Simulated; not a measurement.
System: P₂, charge 0, singlet. P2 (SMILES P#P).
B3LYP-D3(BJ)/def2-TZVP minimum from the program:
```xyz
2

P      0.0000     0.0000    -0.9447
P      0.0000     0.0000     0.9447
```

Wanted: enthalpy of formation at 298 K (by atomisation, with harmonic B3LYP-D3(BJ) thermal terms and the atoms' measured values of the G2/97 table; no spin-orbit terms), in kcal/mol. Radicals and triplets start from unrestricted determinants; spin-orbit coupling is neglected. CBS(X,Y): correlation extrapolated as X^-3, Hartree-Fock from the larger set (Q,5: extrapolated as (X+1)exp(-9√X)). A bracket is a step between two methods taken in the basis named. Functionals run without relativity, which enters their misses. Double hybrids freeze cores in their MP2 part. 'core' is core correlation in cc-pwCVTZ (1s frozen past Ne), 'X2C' scalar relativity in cc-pVTZ-DK, both at CCSD(T). The restricted determinant of P2 (P#P, singlet) is unstable towards broken spin symmetry in at least one set run.

Measured: 34.3 kcal/mol, 143.5 kJ/mol (G2/97 table in ASE (Curtiss et al.)).

### Question
What does PBE/def2-TZVPD give here, and how do the other levels compare?

### Answer
PBE gives 29.6 kcal/mol, 4.7 kcal/mol below it. Errors of the others: r2SCAN/def2-TZVPD 4.2; PBE0/def2-TZVPD 5.4; wB97M-V/def2-TZVPD -2.5; B2PLYP/def2-TZVPD 1.8; CCSD(T)/CBS(cc-pV(Q+d)Z,cc-pV(5+d)Z) + core + X2C 0.7; CCSD(T)/CBS(cc-pV(Q+d)Z,cc-pV(5+d)Z) + [CCSDT(Q) - CCSD(T)]/cc-pV(5+d)Z + [CCSDTQ - CCSDT(Q)]/cc-pV(D+d)Z + core + X2C 0.1 kcal/mol. Nearer than PBE: r2SCAN/def2-TZVPD, wB97M-V/def2-TZVPD, B2PLYP/def2-TZVPD, CCSD(T)/CBS(cc-pV(Q+d)Z,cc-pV(5+d)Z) + core + X2C, CCSD(T)/CBS(cc-pV(Q+d)Z,cc-pV(5+d)Z) + [CCSDT(Q) - CCSD(T)]/cc-pV(5+d)Z + [CCSDTQ - CCSDT(Q)]/cc-pV(D+d)Z + core + X2C.
